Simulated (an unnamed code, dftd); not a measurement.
System: C4H5N, charge 0, singlet. C4H5N (SMILES c1cc[nH]c1).
B3LYP-D3(BJ)/def2-TZVP minimum from the unnamed code:
```xyz
10

H      0.0211    -0.0014     2.1219
N      0.0111    -0.0008     1.1183
C      0.0095     1.1219     0.3315
C     -0.0029    -1.1224     0.3301
C     -0.0058     0.7114    -0.9796
C     -0.0137    -0.7101    -0.9804
H      0.0192     2.1075     0.7635
H     -0.0040    -2.1085     0.7609
H     -0.0109     1.3576    -1.8413
H     -0.0258    -1.3551    -1.8429
```

Wanted: enthalpy of formation at 298 K (by atomisation, with harmonic B3LYP-D3(BJ) thermal terms and the atoms' measured values of the G2/97 table; no spin-orbit terms), in kcal/mol. Open shells are spin-unrestricted; no spin-orbit coupling. Cores are frozen in correlated methods. Rows without X2C or -DK are non-relativistic. CBS(X,Y): correlation extrapolated as X^-3, Hartree-Fock from the larger set. A bracket is a step between two methods taken in the basis named. The functionals are non-relativistic, so their misses hold any scalar relativity. Double hybrids freeze cores in their MP2 part. '+ core + X2C': CCSD(T) terms for core correlation (cc-pwCVTZ) and scalar relativity (cc-pVTZ-DK). Where a partner has so few electrons that a lower coupled-cluster level is exact, that level stands in.

Measured: 25.9 kcal/mol, 108.4 kJ/mol (G2/97 table in ASE (Curtiss et al.)); atomic spin-orbit terms, which the calculations lack, would raise the computed values.

| level | program | enthalpy of formation at 298 K (kcal/mol) | error against that value |
|---|---|---|---|
| PBE/def2-TZVPD | unnamed code | -12.2 | -38.1 |
| wB97X-V/def2-TZVPD | unnamed code | 24.2 | -1.7 |
| B2PLYP-D3(BJ)/def2-TZVPD | unnamed code + dftd3 | 31.3 | 5.4 |
| B2GP-PLYP-D3(BJ)/def2-TZVPD | unnamed code + dftd3 | 35.3 | 9.4 |
| MP2/cc-pVTZ | unnamed code | 29.8 | 3.9 |
| MP2/CBS(cc-pVTZ,cc-pVQZ) | unnamed code | -0.1 | -26.0 |
| CCSD/cc-pVQZ | unnamed code | 63.6 | 37.7 |
| CCSDT(Q)/cc-pVDZ | unnamed code | 114.0 | 88.1 |
| CCSD(T)/CBS(cc-pVTZ,cc-pVQZ) + [CCSDT(Q) - CCSD(T)]/cc-pVDZ + core + X2C | unnamed code | 24.7 | -1.2 |
